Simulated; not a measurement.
# FO: harmonic frequencies at the relaxed geometry

Wanted for FO: harmonic frequencies at the relaxed geometry. SMILES: [O]F.

Program: the Python package of the program. Level of theory: Hartree-Fock/6-31G*. These are calculated values, not measurements.

## 1. The structure

Bond lengths: O1–F2 1.322 Å.

The script reads fo.xyz:

```xyz
2

O     0.66100    0.00000    0.00000
F    -0.66100    0.00000    0.00000
```

## 2. The code

freq.py

```python
"""Harmonic frequencies of FO at its relaxed geometry."""

import dft as az
import numpy as np

BASIS = "6-31G*"
XC = "hf"


def main() -> None:
    geometry = az.Crystal.molecule_from_extxyz("fo.xyz")

    calc = (
        geometry.calculation()
        .basis(gaussian=BASIS)  # the orbital basis, by name
        .functional(XC)
        .spin("collinear", total=1)
    )
    symbols = [site.symbol for site in geometry.cartesian_sites]
    start = np.array([site.position_ang for site in geometry.cartesian_sites], dtype=float)
    rep = calc.relax(force_tolerance=0.003).run(threads=1).report
    end = np.array(rep["positions_ang"])

    print("final positions (A) and the move of each atom")
    for symbol, xyz, old in zip(symbols, end, start):
        print(f"{symbol:2s} {xyz[0]:10.5f} {xyz[1]:10.5f} {xyz[2]:10.5f}   {np.linalg.norm(xyz - old):7.4f}")

    # same settings at the minimum
    minimum = az.Crystal.molecule()
    for symbol, place in zip(symbols, end):
        minimum = minimum.atom(symbol, place.tolist())
    vibrating = minimum.calculation()
    vibrating = vibrating.basis(gaussian=BASIS).functional(XC)
    vibrating = vibrating.spin("collinear", total=1)
    vibrating = vibrating.phonons(temperatures=(200, 600, 100))
    vib = vibrating.run(threads=1).report["vibrations"]
    sums = vib["harmonic_sums"]
    modes = [m["omega_inv_cm"] for m in sums["modes_at_gamma"] if m["rigid_motion"] == "no"]
    for number, w in enumerate(modes, start=1):
        print(f"mode {number:2d} {w:9.1f} 1/cm {w / 8065.544 * 1000:8.2f} meV")
    print("imaginary modes:", sum(w < 0 for w in modes), " zero-point energy:", round(sums["zero_point_energy_ev"], 4), "eV")
    print("T (K)   F_vib (eV)   S_vib (meV/K)   C_vib (meV/K)")
    for row in zip(sums["temperatures_k"], sums["vibrational_free_energy_ev"], vib["entropy_ev_per_k"], vib["heat_capacity_ev_per_k"]):
        print(f"{row[0]:6.1f} {row[1]:11.4f} {1000 * row[2]:13.4f} {1000 * row[3]:15.4f}")


if __name__ == "__main__":
    main()
```

## 3. The calls as engine input

The engine receives this input (first run):

```yaml
crystal:
  periodic: [false, false, false]
  atoms:
    - { symbol: O, position_ang: [0.661, 0.0, 0.0] }
    - { symbol: F, position_ang: [-0.661, 0.0, 0.0] }
basis:
  gaussian:
    orbitals: "6-31G*"
hamiltonian:
  xc: hf
magnetization:
  spin_polarized: true
  initial_magnetization: 1.0
relax:
  f_tol: 0.003
```

## 4. The run

The run is started by

```console
> python freq.py
```

Without the output at hand: what should come out? Wanted: moves of the relaxation of run 1; energy gained in run 1; last largest force component of run 1; highest frequency; imaginary modes; zero-point energy.

The runs gave:

```
                             quantity        value
                        runs compared            2
     moves of the relaxation of run 1            2
               energy gained in run 1     0.000 eV
last largest force component of run 1  0.0013 eV/Å
                    highest frequency    1176 cm⁻¹
                      imaginary modes            0
                    zero-point energy     0.073 eV
```

What this shows: Run 1: After 2 moves the largest shift is 0.002 Å. The start was already close to the minimum. The one frequency is real, so the geometry is a minimum. Against the measured frequency of FO, 1031.3 cm⁻¹ (molecule matrix; quoted in “Oxygen radical character in group 11 oxygen fluorides”, 2018, pmc:5871800), the calculated 1176 cm⁻¹ is off by +14.0 %. The calculated value is harmonic. Caveats:
- The frequencies are harmonic and unscaled, in a modest basis.
- The run takes the species as open-shell (spin multiplicity 2), which needn't be its ground state.
- The spin state was assumed, and another may lie lower.

**Sources of the measured values.**

“Oxygen radical character in group 11 oxygen fluorides”, 2018, pmc:5871800 quotes, for molecules in a matrix of FO: vibrational band 1031.3 cm⁻¹.

Timing: 3 timed runs behind this (inputs of 2 atoms) took 0.81 to 2.6 s of wall time each, on one thread of Arm Neoverse V1. The hosts were shared with other jobs. The program was a development build.
